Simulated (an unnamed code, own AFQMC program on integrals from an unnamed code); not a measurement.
# SiC− (doublet): quantum Monte Carlo beside coupled cluster, aug-cc-pVDZ

How near does AFQMC come to the top of the ladder for SiC− (doublet)?

Method: aug-cc-pVDZ, frozen cores; program: unnamed code, Gaussian basis, and an in-house AFQMC program on its integrals; all values are calculated.

To be run: PBE (unrestricted); r2SCAN (unrestricted); PBE0 (unrestricted); B3LYP (unrestricted); wB97M-V (unrestricted); B2PLYP (unrestricted); CCSD(T) on UHF; CCSDT(Q) on UHF; CCSD(T) on UHF; CCSD(T) on UHF; Phaseless AFQMC, CISD trial on UHF; Phaseless AFQMC, single-determinant trial on UHF; Free-projection AFQMC, CISD trial on UHF; CCSD(T) on ROHF; CCSDT(Q) on ROHF; Phaseless AFQMC, CISD trial on ROHF; Phaseless AFQMC, single-determinant trial on ROHF; Free-projection AFQMC, CISD trial on ROHF.

5 further runs of the same task are left out: 5 that didn't finish.

## 1. The system

The geometry is a PBE0/def2-TZVPD stationary point (not a proven minimum).

2 atoms, charge -1, spin multiplicity 2.

Atoms are counted from 1 here; the program's logs count them from 0.

Bond lengths: Si1–C2 1.666 Å.

Geometry (Å):

```
Si    0.0000    0.0000    0.0000
C     0.0000    0.0000    1.6659
```

## 2. PBE (unrestricted)

File in.yaml:

```yaml
crystal:
  periodic: [false, false, false]
  atoms:
    - {symbol: Si, position_ang: [0.000000, 0.000000, 0.000000]}
    - {symbol: C, position_ang: [0.000000, 0.000000, 1.665900]}
basis:
  gaussian: {orbitals: aug-cc-pVDZ}
total_charge: -1
magnetization: {spin_polarized: true, initial_magnetization: 1}
hamiltonian: {xc: {name: PBE}}
output: {orbitals: {seedname: orbitals}}
```

The run is started by

```sh
$ dft run in.yaml --threads 1 --pin off --events-out ev --progress --plain --max-ram 1843MiB
```

Output:

```text
Functional definition: PBE
  name "PBE"
  cite "Perdew, Burke & Ernzerhof, Phys. Rev. Lett. 77, 3865 (1996) doi:10.1103/PhysRevLett.77.3865"
  parent pbe
  parameter kappa = 0.804
  parameter beta = 0.06672455060314922
  exchange = pbe_x(kappa = kappa, mu = beta*pi^2/3)
  correlation = pbe_c(beta = beta)
541 factors; their error is unknown
mean field evaluation 1: about -8903.4369 eV, gradient 1.8e1 eV
mean field evaluation 2: about -8864.8802 eV, gradient 6.2e1 eV
mean field evaluation 4: about -8905.2055 eV, gradient 5.1e0 eV
mean field evaluation 8: about -8905.4111 eV, gradient 9.8e-2 eV
mean field evaluation 16: about -8905.3746 eV, gradient 1.7e-4 eV
mean field evaluation 32: about -8904.9182 eV, gradient 6.6e-1 eV
mean field -8905.37457794 eV, -327.2664794597 hartree, gradient 2.7e-6 eV, S^2 0.768834; 6 other end points of the search recorded, 0 dependent functions left out
reference -8905.37461112 eV, -327.2664806789 hartree; 11, 10 occupied and 39, 40 virtual orbitals, 541 factors
Total energy: -8905.37461112 eV, -327.2664806789 hartree
```

Run time: 1.9 s. Hardware: 1 thread of Arm Neoverse V2, shared host.

From the report: ⟨S²⟩ of the determinant 0.769 (pure doublet: 0.75).

## 3. r2SCAN (unrestricted)

Edit in.yaml of step 2 so:

```diff
@@ -9,3 +9,2 @@
 magnetization: {spin_polarized: true, initial_magnetization: 1}
-hamiltonian: {xc: {name: PBE}}
-output: {orbitals: {seedname: orbitals}}
+hamiltonian: {xc: {name: r2SCAN}}
```

Launched as before.

Output:

```text
Functional definition: r2SCAN
  name "r2SCAN"
  cite "Furness, Kaplan, Ning, Perdew & Sun, J. Phys. Chem. Lett. 11, 8208 (2020) doi:10.1021/acs.jpclett.0c02405"
  cite "Furness, Kaplan, Ning, Perdew & Sun, J. Phys. Chem. Lett. 11, 9248 (2020) doi:10.1021/acs.jpclett.0c03077"
  parent r2scan
  parameter k0 = 0.174
  parameter k1 = 0.065
  parameter a1 = 4.9479
  exchange = r2scan_x(k0 = k0, k1 = k1, a1 = a1)
  correlation = r2scan_c
541 factors; their error is unknown
mean field evaluation 1: about -8907.6962 eV, gradient 1.5e1 eV
mean field evaluation 2: about -8884.0010 eV, gradient 5.1e1 eV
mean field evaluation 4: about -8909.2548 eV, gradient 2.5e0 eV
mean field evaluation 8: about -8909.3125 eV, gradient 1.3e-1 eV
mean field evaluation 16: about -8909.2777 eV, gradient 2.2e-4 eV
mean field evaluation 32: about -8908.8350 eV, gradient 7.3e-1 eV
mean field -8909.27771793 eV, -327.4099172087 hartree, gradient 3.0e-5 eV, S^2 0.817075; 6 other end points of the search recorded, 0 dependent functions left out
reference -8909.27775599 eV, -327.4099186071 hartree; 11, 10 occupied and 39, 40 virtual orbitals, 541 factors
Total energy: -8909.27775599 eV, -327.4099186071 hartree
```

Wall time 4.7 s (1 thread of Arm Neoverse V2, shared host).

From the report: ⟨S²⟩ of the determinant 0.817 (pure doublet: 0.75).

## 4. PBE0 (unrestricted)

Edit in.yaml of step 3 so:

```diff
@@ -9,2 +9,3 @@
 magnetization: {spin_polarized: true, initial_magnetization: 1}
-hamiltonian: {xc: {name: r2SCAN}}
+hamiltonian: {xc: {name: PBE0}}
+output: {orbitals: {seedname: orbitals}}
```

The command is unchanged.

Output (excerpt; [...] marks lines left out):

```text
Functional definition: PBE0
  name "PBE0"
  cite "Adamo & Barone, J. Chem. Phys. 110, 6158 (1999) doi:10.1063/1.478522"
  cite "Perdew, Burke & Ernzerhof, Phys. Rev. Lett. 77, 3865 (1996) doi:10.1103/PhysRevLett.77.3865"
  parent pbe
[...]
520 factors; integrals over basis functions are off by at most 6.7e-4 eV
[...]
mean field -8905.87153159 eV, -327.2847421695 hartree, gradient 7.8e-6 eV, S^2 0.815349; 3 other end points of the search recorded, 0 dependent functions left out
reference -8905.87155795 eV, -327.2847431380 hartree; 11, 10 occupied and 39, 40 virtual orbitals, 520 factors
Total energy: -8905.87155795 eV, -327.2847431380 hartree
```

Wall time 1.3 s (1 thread of Arm Neoverse V2, shared host).

From the report: ⟨S²⟩ of the determinant 0.815 (pure doublet: 0.75).

## 5. B3LYP (unrestricted)

Edit in.yaml of step 4 so:

```diff
@@ -9,3 +9,2 @@
 magnetization: {spin_polarized: true, initial_magnetization: 1}
-hamiltonian: {xc: {name: PBE0}}
-output: {orbitals: {seedname: orbitals}}
+hamiltonian: {xc: {name: B3LYP}}
```

Launched as before.

Output (excerpt; [...] marks lines left out):

```text
Functional definition: B3LYP
  name "B3LYP"
  cite "Stephens, Devlin, Chabalowski & Frisch, J. Phys. Chem. 98, 11623 (1994) doi:10.1021/j100096a001"
  cite "Becke, Phys. Rev. A 38, 3098 (1988) doi:10.1103/PhysRevA.38.3098"
  cite "Lee, Yang & Parr, Phys. Rev. B 37, 785 (1988) doi:10.1103/PhysRevB.37.785"
  cite "Vosko, Wilk & Nusair, Can. J. Phys. 58, 1200 (1980) doi:10.1139/p80-159"
[...]
520 factors; integrals over basis functions are off by at most 6.7e-4 eV
[...]
mean field -8911.14674354 eV, -327.4786026328 hartree, gradient 8.5e-6 eV, S^2 0.786066; 3 other end points of the search recorded, 0 dependent functions left out
reference -8911.14691118 eV, -327.4786087934 hartree; 11, 10 occupied and 39, 40 virtual orbitals, 520 factors
Total energy: -8911.14691118 eV, -327.4786087934 hartree
```

Wall time 1.4 s (1 thread of Arm Neoverse V2, shared host).

From the report: ⟨S²⟩ of the determinant 0.786 (pure doublet: 0.75).

## 6. wB97M-V (unrestricted)

Edit in.yaml of step 5 so:

```diff
@@ -9,2 +9,3 @@
 magnetization: {spin_polarized: true, initial_magnetization: 1}
-hamiltonian: {xc: {name: B3LYP}}
+hamiltonian: {xc: {name: wB97M-V}}
+output: {orbitals: {seedname: orbitals}}
```

Same command.

Output (excerpt; [...] marks lines left out):

```text
Functional definition: wB97M-V
  name "wB97M-V"
  cite "Mardirossian & Head-Gordon, J. Chem. Phys. 144, 214110 (2016) doi:10.1063/1.4952647"
  cite "Becke, J. Chem. Phys. 107, 8554 (1997) doi:10.1063/1.475007"
  cite "Vydrov & Van Voorhis, J. Chem. Phys. 133, 244103 (2010) doi:10.1063/1.3521275"
  # Of w^i u^j: cxij and so on, Table III.
[...]
  gx(w, u) = 1 - cx + cx01*u + cx10*w
  gss(w, u) = css00 + css04*u^4 + css10*w + css20*w^2 + css43*w^4*u^3
  gos(w, u) = cos00 + cos10*w + (cos20 + cos21*u)*w^2 + (cos60 + cos61*u)*w^6
[...]
      + integral(e_c_pw_mod_opposite_spin*gos(b97_w_opposite, b97_u_opposite)) + vv10(b, c)
520 factors; integrals over basis functions are off by at most 6.7e-4 eV
248 factors; integrals over basis functions are off by at most 1.0e-5 eV
[...]
mean field -8909.68593133 eV, -327.4249187743 hartree, gradient 1.0e-5 eV, S^2 0.802403; 3 other end points of the search recorded, 0 dependent functions left out
reference -8909.68596729 eV, -327.4249200960 hartree; 11, 10 occupied and 39, 40 virtual orbitals, 520 factors
Total energy: -8909.68596729 eV, -327.4249200960 hartree
```

It took 5.5 s on 1 thread of Arm Neoverse V2, shared host.

From the report: ⟨S²⟩ of the determinant 0.802 (pure doublet: 0.75).

## 7. B2PLYP (unrestricted)

Edit in.yaml of step 6 so:

```diff
@@ -9,3 +9,3 @@
 magnetization: {spin_polarized: true, initial_magnetization: 1}
-hamiltonian: {xc: {name: wB97M-V}}
-output: {orbitals: {seedname: orbitals}}
+hamiltonian: {xc: {name: B2PLYP}}
+correlation: {electrons: outside_noble_gas}
```

The command is unchanged.

Output (excerpt; [...] marks lines left out):

```text
Functional definition: B2PLYP
  name "B2PLYP"
  cite "Grimme, J. Chem. Phys. 124, 034108 (2006) doi:10.1063/1.2148954"
  cite "Becke, Phys. Rev. A 38, 3098 (1988) doi:10.1103/PhysRevA.38.3098"
  cite "Lee, Yang & Parr, Phys. Rev. B 37, 785 (1988) doi:10.1103/PhysRevB.37.785"
[...]
520 factors; integrals over basis functions are off by at most 6.7e-4 eV
[...]
mean field -8904.09736040 eV, -327.2195425808 hartree, gradient 2.6e-6 eV, S^2 1.006429; 6 other end points of the search recorded, 0 dependent functions left out
6 core orbitals not correlated: weight in the atoms' cores, before any rotation towards them, 1.000 or more for the frozen orbitals, at most 0.000 for the correlated occupied ones
reference -8904.09746683 eV, -327.2195464920 hartree; 5, 4 occupied and 39, 40 virtual orbitals, 520 factors
second order -7.68226719 eV of doubles, -0.00000000 eV of singles
Total energy: -8906.17167897 eV, -327.2957723823 hartree
```

Run time: 1.9 s. Hardware: 1 thread of Arm Neoverse V2, shared host.

From the report: ⟨S²⟩ of the determinant 1.006 (pure doublet: 0.75).

## 8. CCSD(T) on UHF

Edit in.yaml of step 7 so:

```diff
@@ -9,3 +9,2 @@
 magnetization: {spin_polarized: true, initial_magnetization: 1}
-hamiltonian: {xc: {name: B2PLYP}}
-correlation: {electrons: outside_noble_gas}
+correlation: {method: ccsd_t, electrons: outside_noble_gas, hamiltonian_folder: ham}
```

Same command.

Output (excerpt; [...] marks lines left out):

```text
Functional definition: HF
  name "HF"
  cite "Fock, Z. Phys. 61, 126 (1930) doi:10.1007/BF01340294"
  parent pbe
[...]
520 factors; integrals over basis functions are off by at most 6.7e-4 eV
[...]
mean field -8889.03344319 eV, -326.6659538339 hartree, gradient 1.5e-6 eV, S^2 1.721698; 22 other end points of the search recorded, 0 dependent functions left out
determinant -8889.03344319 eV, -326.6659538339 hartree, with singles and doubles -8894.90940861 eV, -326.8818915804 hartree
determinant -8888.42766419 eV, -326.6436918662 hartree, with singles and doubles -8894.49034626 eV, -326.8664913230 hartree
determinant -8888.34233261 eV, -326.6405559885 hartree, with singles and doubles -8894.48849838 eV, -326.8664234146 hartree
determinant -8888.33195351 eV, -326.6401745636 hartree, with singles and doubles -8894.50217501 eV, -326.8669260215 hartree
[...]
determinant -8889.03344319 eV, -326.6659538339 hartree, with singles and doubles -8894.93515800 eV, -326.8828378528 hartree
determinant -8888.42766419 eV, -326.6436918662 hartree, with singles and doubles -8894.49988629 eV, -326.8668419126 hartree
determinant -8888.34233261 eV, -326.6405559885 hartree, with singles and doubles -8894.49402669 eV, -326.8666265762 hartree
determinant -8888.33195351 eV, -326.6401745636 hartree, with singles and doubles -8894.50306088 eV, -326.8669585766 hartree
6 core orbitals not correlated: weight in the atoms' cores, before any rotation towards them, 1.000 or more for the frozen orbitals, at most 0.000 for the correlated occupied ones
reference -8889.03344319 eV, -326.6659538339 hartree; 5, 4 occupied and 39, 40 virtual orbitals, 520 factors
second order -4.53532880 eV of doubles, -0.00000000 eV of singles
cycle   1  -5.90171523 eV  change   -4.2e-7 eV  update   4.4e-6
perturbative correction -0.40128476 eV, -0.0147469430 hartree
Total energy: -8895.33644319 eV, -326.8975848115 hartree
```

Wall time 14 s (1 thread of Arm Neoverse V2, shared host).

From the report: ⟨S²⟩ of the determinant 1.722 (pure doublet: 0.75); correlation -6.3030 eV; T1 0.109; largest double amplitude 0.09. The determinant is far from a pure spin state, so its energy mixes those of several spin states (harmless only where they are near-degenerate, as at dissociation).

This run also writes the integrals to the folder ham.

## 9. CCSDT(Q) on UHF

Edit in.yaml of step 8 so:

```diff
@@ -9,2 +9,2 @@
 magnetization: {spin_polarized: true, initial_magnetization: 1}
-correlation: {method: ccsd_t, electrons: outside_noble_gas, hamiltonian_folder: ham}
+correlation: {method: ccsdt_q, electrons: outside_noble_gas}
```

The command is unchanged.

Output (excerpt; [...] marks lines left out):

```text
Functional definition: HF
  name "HF"
  cite "Fock, Z. Phys. 61, 126 (1930) doi:10.1007/BF01340294"
  parent pbe
[...]
832 factors; integrals over basis functions are off by at most 1.4e-7 eV
[...]
mean field -8889.03346391 eV, -326.6659545953 hartree, gradient 1.7e-6 eV, S^2 1.721698; 22 other end points of the search recorded, 0 dependent functions left out
determinant -8889.03346391 eV, -326.6659545953 hartree, with singles and doubles -8894.90942770 eV, -326.8818922819 hartree
determinant -8888.42768605 eV, -326.6436926697 hartree, with singles and doubles -8894.49036710 eV, -326.8664920890 hartree
determinant -8888.34235412 eV, -326.6405567790 hartree, with singles and doubles -8894.48851947 eV, -326.8664241898 hartree
determinant -8888.33197490 eV, -326.6401753496 hartree, with singles and doubles -8894.50219631 eV, -326.8669268043 hartree
[...]
determinant -8888.42768605 eV, -326.6436926697 hartree, with singles and doubles -8894.49990762 eV, -326.8668426965 hartree
determinant -8888.34235412 eV, -326.6405567790 hartree, with singles and doubles -8894.49404838 eV, -326.8666273735 hartree
determinant -8888.33197490 eV, -326.6401753496 hartree, with singles and doubles -8894.50308219 eV, -326.8669593599 hartree
6 core orbitals not correlated: weight in the atoms' cores, before any rotation towards them, 1.000 or more for the frozen orbitals, at most 0.000 for the correlated occupied ones
reference -8889.03346391 eV, -326.6659545953 hartree; 5, 4 occupied and 39, 40 virtual orbitals, 832 factors
second order -4.53533100 eV of doubles, -0.00000000 eV of singles
cycle   1  -5.00416894 eV  change   -4.7e-1 eV  update   1.3e-1
[...]
cycle  27  -6.41664836 eV  change   -5.2e-7 eV  update   5.2e-7
perturbative correction -0.06436811 eV, -0.0023654843 hartree
Total energy: -8895.51448037 eV, -326.9041275573 hartree
```

It took 48 s on 1 thread of Arm Neoverse V2, shared host; peak memory 0.47 GiB.

From the report: ⟨S²⟩ of the determinant 1.722 (pure doublet: 0.75); correlation -6.4810 eV; T1 0.126; largest double amplitude 0.11. The determinant is far from a pure spin state, so its energy mixes those of several spin states (harmless only where they are near-degenerate, as at dissociation).

## 10. CCSD(T) on UHF

File in.yaml:

```yaml
crystal:
  periodic: [false, false, false]
  atoms:
    - {symbol: Si, position_ang: [0.000000, 0.000000, 0.000000]}
    - {symbol: C, position_ang: [0.000000, 0.000000, 1.665900]}
basis:
  gaussian: {orbitals: "def2-TZVPPD.json"}
total_charge: -1
magnetization: {spin_polarized: true, initial_magnetization: 1}
correlation: {method: ccsd_t, electrons: outside_noble_gas}
```

Launched as before.

Output (excerpt; [...] marks lines left out):

```text
Functional definition: HF
  name "HF"
  cite "Fock, Z. Phys. 61, 126 (1930) doi:10.1007/BF01340294"
  parent pbe
[...]
509 factors; integrals over basis functions are off by at most 1.5e-3 eV
[...]
mean field -8889.34581262 eV, -326.6774331987 hartree, gradient 5.0e-6 eV, S^2 1.730333; 22 other end points of the search recorded, 0 dependent functions left out
determinant -8889.34581262 eV, -326.6774331987 hartree, with singles and doubles -8895.99922019 eV, -326.9219414170 hartree
determinant -8888.72889500 eV, -326.6547618944 hartree, with singles and doubles -8895.68154591 eV, -326.9102671027 hartree
determinant -8888.69847226 eV, -326.6536438793 hartree, with singles and doubles -8895.80119816 eV, -326.9146642417 hartree
determinant -8888.64605847 eV, -326.6517177079 hartree, with singles and doubles -8895.68158554 eV, -326.9102685589 hartree
[...]
determinant -8888.72889500 eV, -326.6547618944 hartree, with singles and doubles -8895.62619287 eV, -326.9082329160 hartree
determinant -8888.69847226 eV, -326.6536438793 hartree, with singles and doubles -8895.94349530 eV, -326.9198935651 hartree
determinant -8888.64605847 eV, -326.6517177079 hartree, with singles and doubles -8895.62054619 eV, -326.9080254044 hartree
determinant -8888.62472580 eV, -326.6509337471 hartree, with singles and doubles -8895.63419110 eV, -326.9085268457 hartree
6 core orbitals not correlated: weight in the atoms' cores, before any rotation towards them, 1.000 or more for the frozen orbitals, at most 0.000 for the correlated occupied ones
reference -8889.34581262 eV, -326.6774331987 hartree; 5, 4 occupied and 74, 75 virtual orbitals, 509 factors
second order -5.35744532 eV of doubles, -0.00000000 eV of singles
cycle   1  -6.68714616 eV  change    8.1e-7 eV  update   1.9e-6
perturbative correction -0.51490862 eV, -0.0189225428 hartree
Total energy: -8896.54786740 eV, -326.9421038303 hartree
```

It took 60 s on 1 thread of Arm Neoverse V2, shared host; peak memory 0.38 GiB.

From the report: ⟨S²⟩ of the determinant 1.730 (pure doublet: 0.75); correlation -7.2021 eV; T1 0.109; largest double amplitude 0.06. The determinant is far from a pure spin state, so its energy mixes those of several spin states (harmless only where they are near-degenerate, as at dissociation).

## 11. CCSD(T) on UHF

Edit in.yaml of step 10 so:

```diff
@@ -6,3 +6,3 @@
 basis:
-  gaussian: {orbitals: "def2-TZVPPD.json"}
+  gaussian: {orbitals: "def2-QZVPPD.json"}
 total_charge: -1
```

Same command.

Output (excerpt; [...] marks lines left out):

```text
Functional definition: HF
  name "HF"
  cite "Fock, Z. Phys. 61, 126 (1930) doi:10.1007/BF01340294"
  parent pbe
[...]
831 factors; integrals over basis functions are off by at most 9.0e-4 eV
[...]
mean field -8889.64959999 eV, -326.6885971786 hartree, gradient 1.8e-6 eV, S^2 1.734532; 20 other end points of the search recorded, 0 dependent functions left out
determinant -8889.64959999 eV, -326.6885971786 hartree, with singles and doubles -8896.66982955 eV, -326.9465858564 hartree
determinant -8889.02229077 eV, -326.6655439901 hartree, with singles and doubles -8896.38164804 eV, -326.9359953815 hartree
determinant -8888.93834613 eV, -326.6624590816 hartree, with singles and doubles -8896.39020726 eV, -326.9363099268 hartree
determinant -8888.91839025 eV, -326.6617257163 hartree, with singles and doubles -8896.42281753 eV, -326.9375083322 hartree
[...]
determinant -8889.64959999 eV, -326.6885971786 hartree, with singles and doubles -8896.62812129 eV, -326.9450531061 hartree
determinant -8889.02229077 eV, -326.6655439901 hartree, with singles and doubles -8896.23247150 eV, -326.9305132448 hartree
determinant -8888.93834613 eV, -326.6624590816 hartree, with singles and doubles -8896.22701148 eV, -326.9303125927 hartree
determinant -8888.91839025 eV, -326.6617257163 hartree, with singles and doubles -8896.24089293 eV, -326.9308227266 hartree
6 core orbitals not correlated: weight in the atoms' cores, before any rotation towards them, 1.000 or more for the frozen orbitals, at most 0.000 for the correlated occupied ones
reference -8889.64959999 eV, -326.6885971786 hartree; 5, 4 occupied and 128, 129 virtual orbitals, 831 factors
second order -5.72834444 eV of doubles, -0.00000000 eV of singles
cycle   1  -6.97852081 eV  change    4.9e-7 eV  update   4.2e-6
perturbative correction -0.56012536 eV, -0.0205842272 hartree
Total energy: -8897.18824615 eV, -326.9656373153 hartree
```

Wall time 2.8 min (1 thread of Arm Neoverse V2, shared host); peak memory 1.6 GiB.

From the report: ⟨S²⟩ of the determinant 1.735 (pure doublet: 0.75); correlation -7.5386 eV; T1 0.110; largest double amplitude 0.06. The determinant is far from a pure spin state, so its energy mixes those of several spin states (harmless only where they are near-degenerate, as at dissociation).

[end of part 1 of 2]
